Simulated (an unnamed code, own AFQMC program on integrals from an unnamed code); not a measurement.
# Si2H2 (singlet): AFQMC on the coupled-cluster ladder at distance Si1–Si2 = 1.975 Å, cc-pVDZ, part 2 of 2

unnamed code, Gaussian basis, and an in-house AFQMC program on its integrals; all values are calculated; cc-pVDZ, frozen cores. Earlier steps stand in the parts before.

## (13) UHF

in.yaml

```yaml
crystal:
  periodic: [false, false, false]
  atoms:
    - {symbol: Si, position_ang: [0.000000, 0.000000, 0.924602]}
    - {symbol: Si, position_ang: [0.000000, 0.000000, -1.050398]}
    - {symbol: H, position_ang: [0.000000, 1.236053, 1.752594]}
    - {symbol: H, position_ang: [0.000000, -1.236053, 1.752594]}
basis:
  gaussian: {orbitals: cc-pVDZ}
magnetization: {spin_polarized: true, initial_magnetization: 0}
hamiltonian: {xc: hf}
output: {orbitals: {seedname: orbitals}}
```

On the command line:

```
> dft run in.yaml --threads 1 --pin off --events-out ev --progress --plain --max-ram 1382MiB
```

The log of the run:

```text
Functional definition: HF
  name "HF"
  cite "Fock, Z. Phys. 61, 126 (1930) doi:10.1007/BF01340294"
  parent pbe
  exchange = exact_x
  correlation = 0
454 factors; integrals over basis functions are off by at most 1.3e-3 eV
mean field evaluation 1: about -15751.8472 eV, gradient 7.0e0 eV
mean field evaluation 2: about -15751.8510 eV, gradient 7.0e0 eV
mean field evaluation 4: about -15752.6229 eV, gradient 8.1e-1 eV
mean field evaluation 8: about -15752.6352 eV, gradient 7.3e-4 eV
mean field evaluation 16: about -15752.7132 eV, gradient 1.2e-1 eV
mean field evaluation 32: about -15752.6720 eV, gradient 1.8e-1 eV
mean field evaluation 64: about -15751.2627 eV, gradient 5.9e0 eV
mean field evaluation 96: about -15752.6991 eV, gradient 4.0e-1 eV
mean field evaluation 128: about -15752.6594 eV, gradient 2.8e-3 eV
mean field -15752.71356135 eV, -578.9015458067 hartree, gradient 2.8e-6 eV, S^2 0.380047; 7 other end points of the search recorded, 0 dependent functions left out
reference -15752.71356135 eV, -578.9015458067 hartree; 15, 15 occupied and 31, 31 virtual orbitals, 454 factors
Total energy: -15752.71356135 eV, -578.9015458067 hartree
```

Run time: 1.1 s. Hardware: 1 thread of Intel Xeon Platinum 8488C (Sapphire Rapids), shared host.

From the report: ⟨S²⟩ of the determinant 0.380 (pure singlet: 0.00).

## (14) CCSD(T) on UHF

Changes to in.yaml since step 13:

```diff
@@ -10,3 +10,2 @@
 magnetization: {spin_polarized: true, initial_magnetization: 0}
-hamiltonian: {xc: hf}
-output: {orbitals: {seedname: orbitals}}
+correlation: {method: ccsd_t, electrons: outside_noble_gas, hamiltonian_folder: ham}
```

The command is unchanged.

The log of the run, cut to the lines that bear on the results:

```text
Functional definition: HF
  name "HF"
  cite "Fock, Z. Phys. 61, 126 (1930) doi:10.1007/BF01340294"
  parent pbe
[...]
454 factors; integrals over basis functions are off by at most 1.3e-3 eV
[...]
mean field -15752.71356135 eV, -578.9015458067 hartree, gradient 2.5e-6 eV, S^2 0.380047; 18 other end points of the search recorded, 0 dependent functions left out
determinant -15752.71356135 eV, -578.9015458067 hartree, with singles and doubles -15758.23302597 eV, -579.1043823903 hartree
determinant -15752.36411891 eV, -578.8887040339 hartree, with singles and doubles -15757.40952725 eV, -579.0741193707 hartree
determinant -15751.36503573 eV, -578.8519884044 hartree, with singles and doubles -15756.73216355 eV, -579.0492267139 hartree
determinant -15750.02708707 eV, -578.8028196982 hartree, with singles and doubles -15755.07335421 eV, -578.9882665951 hartree
determinant -15749.30023553 eV, -578.7761083965 hartree, with singles and doubles -15754.68160315 eV, -578.9738700091 hartree
determinant -15749.21433152 eV, -578.7729514824 hartree, with singles and doubles -15753.99737965 eV, -578.9487252590 hartree
determinant -15752.63516008 eV, -578.8986646134 hartree, with singles and doubles -15758.28599270 eV, -579.1063288820 hartree
10 core orbitals not correlated: weight in the atoms' cores, before any rotation towards them, 1.000 or more for the frozen orbitals, at most 0.000 for the correlated occupied ones
reference -15752.71356135 eV, -578.9015458067 hartree; 5, 5 occupied and 31, 31 virtual orbitals, 454 factors
second order -4.34236038 eV of doubles, -0.00000000 eV of singles
cycle   1  -5.52345888 eV  change   -4.0e-3 eV  update   9.9e-3
[...]
cycle  11  -5.55934500 eV  change   -9.1e-6 eV  update   6.1e-6
perturbative correction -0.21497572 eV, -0.0079002119 hartree
Total energy: -15758.48788206 eV, -579.1137481790 hartree
```

Wall time 4.2 s (1 thread of Intel Xeon Platinum 8488C (Sapphire Rapids), shared host).

From the report: ⟨S²⟩ of the determinant 0.380 (pure singlet: 0.00); correlation -5.7743 eV; T1 0.084; largest double amplitude 0.12.

This run also writes the integrals to the folder ham.

## (15) CCSDT(Q) on UHF

Changes to in.yaml since step 14:

```diff
@@ -10,2 +10,2 @@
 magnetization: {spin_polarized: true, initial_magnetization: 0}
-correlation: {method: ccsd_t, electrons: outside_noble_gas, hamiltonian_folder: ham}
+correlation: {method: ccsdt_q, electrons: outside_noble_gas}
```

Launched as before.

The log of the run, cut to the lines that bear on the results:

```text
Functional definition: HF
  name "HF"
  cite "Fock, Z. Phys. 61, 126 (1930) doi:10.1007/BF01340294"
  parent pbe
[...]
868 factors; integrals over basis functions are off by at most 2.2e-7 eV
[...]
mean field -15752.71360481 eV, -578.9015474039 hartree, gradient 3.0e-6 eV, S^2 0.380051; 18 other end points of the search recorded, 0 dependent functions left out
determinant -15752.71360481 eV, -578.9015474039 hartree, with singles and doubles -15758.23306529 eV, -579.1043838355 hartree
determinant -15752.36416541 eV, -578.8887057430 hartree, with singles and doubles -15757.40957065 eV, -579.0741209656 hartree
determinant -15751.36508402 eV, -578.8519901791 hartree, with singles and doubles -15756.73219746 eV, -579.0492279601 hartree
determinant -15750.02713694 eV, -578.8028215308 hartree, with singles and doubles -15755.07339600 eV, -578.9882681308 hartree
determinant -15749.30027070 eV, -578.7761096892 hartree, with singles and doubles -15754.68165130 eV, -578.9738717783 hartree
determinant -15749.21438386 eV, -578.7729534059 hartree, with singles and doubles -15753.99738332 eV, -578.9487253939 hartree
determinant -15752.63520179 eV, -578.8986661460 hartree, with singles and doubles -15758.28603477 eV, -579.1063304278 hartree
10 core orbitals not correlated: weight in the atoms' cores, before any rotation towards them, 1.000 or more for the frozen orbitals, at most 0.000 for the correlated occupied ones
reference -15752.71360481 eV, -578.9015474039 hartree; 5, 5 occupied and 31, 31 virtual orbitals, 868 factors
second order -4.34239464 eV of doubles, -0.00000000 eV of singles
cycle   1  -5.04668302 eV  change   -7.0e-1 eV  update   9.5e-2
[...]
cycle  24  -5.81805072 eV  change    1.7e-7 eV  update   2.6e-7
perturbative correction -0.01649313 eV, -0.0006061114 hartree
Total energy: -15758.54814866 eV, -579.1159629357 hartree
```

Run time: 18 s. Hardware: 1 thread of Intel Xeon Platinum 8488C (Sapphire Rapids), shared host; peak memory 0.31 GiB.

From the report: ⟨S²⟩ of the determinant 0.380 (pure singlet: 0.00); correlation -5.8345 eV; T1 0.092; largest double amplitude 0.14.

## (16) Phaseless AFQMC, CISD trial on UHF

It reads the integrals that the CCSD(T) run on this determinant wrote.

On the command line:

```
> afqmc ham --method phaseless --trial cisd --walkers 70 --populations 1 --least-time 40 --time-step 0.005 --steps-per-block 50 --equilibration-blocks 28 --max-blocks 300 --target-error 0.00038 --factor-cut 1e-05 --start spin_pure --seed 4239 --release-times 0.24,0.51,0.99,1.62,2.4 --release-step 0.03 --release-every 4 --taylor-order 6
```

The log of the run:

```text
orbitals 36  electrons 5 5  factors 271 of 454
reference energy -578.90154581 Eh
CCSD correlation -0.20430192 Eh in 14 cycles, weight of the determinant in the CISD state 0.7400
energy of the start -579.080561 Eh
 block  time / (1/Eh)  mean weight  energy / Eh
     1     0.250  1.0007  -579.087922
     2     0.500  1.0005  -579.093234
     3     0.750  0.9979  -579.097338
     4     1.000  0.9993  -579.100038
     5     1.250  0.9997  -579.103582
     6     1.500  1.0007  -579.107082
     7     1.750  1.0007  -579.107289
     8     2.000  1.0001  -579.111089
     9     2.250  1.0002  -579.114268
    10     2.500  0.9992  -579.113422
    17     4.250  0.9992  -579.114260
    25     6.250  0.9995  -579.111776
    33     8.250  0.9983  -579.107130
    41    10.250  1.0018  -579.110116
    49    12.250  0.9973  -579.115679
    57    14.250  0.9993  -579.112247
    65    16.250  0.9986  -579.119367
    73    18.250  0.9990  -579.117526
    81    20.250  0.9988  -579.114050
    89    22.250  1.0014  -579.111580
    97    24.250  1.0006  -579.115747
   105    26.250  0.9997  -579.112842
   113    28.250  1.0005  -579.119843
   121    30.250  1.0012  -579.118358
   129    32.250  0.9990  -579.125710
   137    34.250  1.0012  -579.116349
   145    36.250  1.0004  -579.111176
   153    38.250  1.0004  -579.126938
   161    40.250  1.0010  -579.118671
   169    42.250  0.9993  -579.115972
   177    44.250  1.0015  -579.113769
   185    46.250  1.0002  -579.113845
   193    48.250  1.0002  -579.113205
   201    50.250  1.0001  -579.114697
   209    52.250  0.9987  -579.117823
   217    54.250  1.0003  -579.125988
   225    56.250  1.0007  -579.113433
   233    58.250  0.9985  -579.111177
   241    60.250  1.0011  -579.121138
   249    62.250  0.9992  -579.108153
   257    64.250  0.9968  -579.107277
   265    66.250  0.9993  -579.117891
   273    68.250  1.0010  -579.113607
   281    70.250  0.9986  -579.115853
   289    72.250  0.9994  -579.124466
   297    74.250  0.9987  -579.116363
   305    76.250  1.0005  -579.113245
   313    78.250  1.0009  -579.116351
   321    80.250  1.0011  -579.132675
blocks merged  error / Eh  count
     1  0.000311  300
     2  0.000400  150
     4  0.000507  75
     8  0.000572  37
    16  0.000696  18
    32  0.000571  9
released: time / (1/Eh)  energy / Eh  error  mean overlap
  0.24  -579.115370  0.000648  1.0087
  0.51  -579.114953  0.000589  1.0176
  0.99  -579.115324  0.000438  1.0271
  1.62  -579.115961  0.000771  1.0311
  2.40  -579.115247  0.000687  1.0596
energy -579.116133 +/- 0.000696 Eh
```

Hardware: 1 thread of Intel Xeon Platinum 8488C (Sapphire Rapids), shared host.

Energy -15758.5528 ± 0.0189 eV. Caveats: constraint bias not in the error; error above the target.

## (17) Phaseless AFQMC, single-determinant trial on UHF

It reads the integrals that the CCSD(T) run on this determinant wrote.

On the command line:

```
> afqmc ham --method phaseless --trial hf --walkers 140 --populations 1 --least-time 40 --time-step 0.005 --steps-per-block 20 --equilibration-blocks 112 --max-blocks 600 --target-error 0.00114 --factor-cut 1e-05 --start spin_pure --seed 3425 --taylor-order 6
```

The log of the run:

```text
orbitals 36  electrons 5 5  factors 271 of 454
reference energy -578.90154581 Eh
CCSD correlation -0.20430192 Eh in 14 cycles, weight of the determinant in the CISD state 0.7400
energy of the start -578.905522 Eh
 block  time / (1/Eh)  mean weight  energy / Eh
     1     0.100  1.0003  -578.934750
     2     0.200  1.0001  -578.958978
     3     0.300  1.0013  -578.979029
     4     0.400  1.0011  -578.996231
     5     0.500  1.0007  -579.008450
     6     0.600  1.0006  -579.020194
     7     0.700  1.0006  -579.033194
     8     0.800  0.9991  -579.044725
     9     0.900  0.9991  -579.057162
    10     1.000  1.0015  -579.066656
    18     1.800  1.0003  -579.077389
    35     3.500  0.9997  -579.120396
    52     5.200  1.0010  -579.099423
    69     6.900  0.9999  -579.133396
    86     8.600  1.0001  -579.109429
   103    10.300  1.0003  -579.110965
   120    12.000  0.9987  -579.123741
   137    13.700  0.9989  -579.091442
   154    15.400  1.0001  -579.134448
   171    17.100  1.0001  -579.124852
   188    18.800  0.9965  -579.116753
   205    20.500  1.0010  -579.116247
   222    22.200  0.9987  -579.109420
   239    23.900  1.0010  -579.128976
   256    25.600  1.0014  -579.113253
   273    27.300  1.0009  -579.105744
   290    29.000  1.0006  -579.123594
   307    30.700  1.0023  -579.141759
   324    32.400  0.9995  -579.118590
   341    34.100  1.0010  -579.112164
   358    35.800  1.0007  -579.139809
   375    37.500  0.9992  -579.111624
   392    39.200  1.0004  -579.106473
   409    40.900  1.0004  -579.118926
   426    42.600  0.9989  -579.113752
   443    44.300  0.9993  -579.112217
   460    46.000  1.0008  -579.120560
   477    47.700  0.9986  -579.110427
   494    49.400  1.0005  -579.117299
   511    51.100  1.0014  -579.094160
   528    52.800  0.9992  -579.093973
   545    54.500  1.0005  -579.103179
   562    56.200  0.9999  -579.095077
   579    57.900  1.0000  -579.113858
   596    59.600  1.0013  -579.122251
   613    61.300  1.0001  -579.116109
   630    63.000  1.0006  -579.117692
   647    64.700  0.9996  -579.131133
   664    66.400  1.0022  -579.103812
   681    68.100  0.9996  -579.115616
   698    69.800  1.0005  -579.105304
blocks merged  error / Eh  count
     1  0.000530  600
     2  0.000701  300
     4  0.000905  150
     8  0.001128  75
    16  0.001330  37
    32  0.001681  18
    64  0.002066  9
energy -579.115510 +/- 0.001681 Eh
```

Hardware: 1 thread of Intel Xeon Platinum 8488C (Sapphire Rapids), shared host.

Energy -15758.5358 ± 0.0457 eV. The run doesn't count as converged. Caveats: constraint bias not in the error; error not settled. The error still grows with block length (0.0362 to 0.0562 eV), so the bar may be too small.

## (18) Free-projection AFQMC, CISD trial on UHF

It reads the integrals that the CCSD(T) run on this determinant wrote.

On the command line:

```
> afqmc ham --method free --trial cisd --walkers 70 --time-step 0.03 --max-blocks 80 --target-error 0.00038 --factor-cut 1e-05 --seed 6539 --times 0,0.21,0.42,0.81,1.2,1.8,2.4,3 --taylor-order 8
```

The log of the run:

```text
orbitals 36  electrons 5 5  factors 271 of 454
reference energy -578.90154581 Eh
CCSD correlation -0.20430192 Eh in 14 cycles, weight of the determinant in the CISD state 0.7400
repeat  energy at the last time / Eh  error
    10  -579.112834  0.001284
    20  -579.113970  0.001212
    30  -579.114242  0.000965
    40  -579.114008  0.000752
    50  -579.113964  0.000758
    60  -579.114346  0.000742
    70  -579.114749  0.000729
    80  -579.114656  0.000643
time / (1/Eh)  energy / Eh  error  mean overlap
  0.00  -579.105736  0.000196  1.3502
  0.21  -579.108549  0.000257  1.3510
  0.42  -579.110378  0.000296  1.3546
  0.81  -579.112835  0.000335  1.3509
  1.20  -579.113409  0.000377  1.3744
  1.80  -579.114186  0.000362  1.3867
  2.40  -579.114784  0.000461  1.3986
  3.00  -579.114656  0.000643  1.4212
energy -579.114656 +/- 0.000643 Eh
```

Hardware: 1 thread of Intel Xeon Platinum 8488C (Sapphire Rapids), shared host.

Energy -15758.5126 ± 0.0175 eV. Caveats: remainder of the start not in the error; start is not spin pure; error above the target.

## (19) All levels side by side

On the RHF determinant, counted from CCSDT(Q) (a yardstick, not exact):

```
                                                             level  energy (eV)  from CCSDT(Q) (kcal/mol)  statistical error (kcal/mol)
                                                                HF  -15752.6352                   +136.37                                       
                                                               MP2  -15757.2022                    +31.05                                       
                                                              CCSD  -15758.2860                     +6.06                                       
                                                           CCSD(T)  -15758.4970                     +1.19                                       
                                                          CCSDT(Q)  -15758.5487                      0.00                                       
               Phaseless AFQMC, CISD trial, step 0.005, 70 walkers  -15758.5313                     +0.40                          0.32
Phaseless AFQMC, single-determinant trial, step 0.005, 140 walkers  -15758.5506                     -0.04                          1.74
          Free-projection AFQMC, CISD trial, step 0.03, 70 walkers  -15758.5248                     +0.55                          0.27
```

On the UHF determinant, counted from CCSDT(Q) (a yardstick, not exact):

```
                                                   level  energy (eV)  from CCSDT(Q) (kcal/mol)  statistical error (kcal/mol)
                                                      HF  -15752.7136                   +134.55                                       
                                                     MP2  -15757.0559                    +34.41                                       
                                                    CCSD  -15758.2729                     +6.35                                       
                                                 CCSD(T)  -15758.4879                     +1.39                                       
                                                CCSDT(Q)  -15758.5481                      0.00                                       
     Phaseless AFQMC, CISD trial, step 0.005, 70 walkers  -15758.5528                     -0.11                          0.44
Free-projection AFQMC, CISD trial, step 0.03, 70 walkers  -15758.5126                     +0.82                          0.40
```

The functionals' totals stand on their own zeros and serve differences with other points: PBE -15775.877 eV; r2SCAN -15782.406 eV; PBE0 -15777.357 eV; B3LYP -15785.159 eV; wB97M-V -15782.875 eV; B2PLYP -15777.067 eV.

## (20) Results

The summary covers parts 1 to 2.

| quantity | value |
| --- | --- |
| CCSD(T) on RHF from CCSDT(Q) | +1.19 kcal/mol |
| Phaseless AFQMC, CISD trial on RHF from CCSDT(Q) | +0.40 ± 0.32 kcal/mol |
| Phaseless AFQMC, single-determinant trial on RHF from CCSDT(Q) | -0.04 ± 1.74 kcal/mol |
| Free-projection AFQMC, CISD trial on RHF from CCSDT(Q) | +0.55 ± 0.27 kcal/mol |
| CCSD(T) on UHF from CCSDT(Q) | +1.39 kcal/mol |
| Phaseless AFQMC, CISD trial on UHF from CCSDT(Q) | -0.11 ± 0.44 kcal/mol |
| Free-projection AFQMC, CISD trial on UHF from CCSDT(Q) | +0.82 ± 0.40 kcal/mol |

What this shows: On RHF the phaseless walk with the CISD trial lies +0.40 kcal/mol from CCSDT(Q), within three error bars. Free projection has no constraint; at the last time it gives +0.55 ± 0.27 kcal/mol. On UHF the phaseless walk with the CISD trial lies -0.11 kcal/mol from CCSDT(Q), within three error bars. Free projection has no constraint; at the last time it gives +0.82 ± 0.40 kcal/mol, and from a start that isn't spin pure other spins can mix in. Error bars are statistical and leave out the constraint, the time step and what remains of the start.
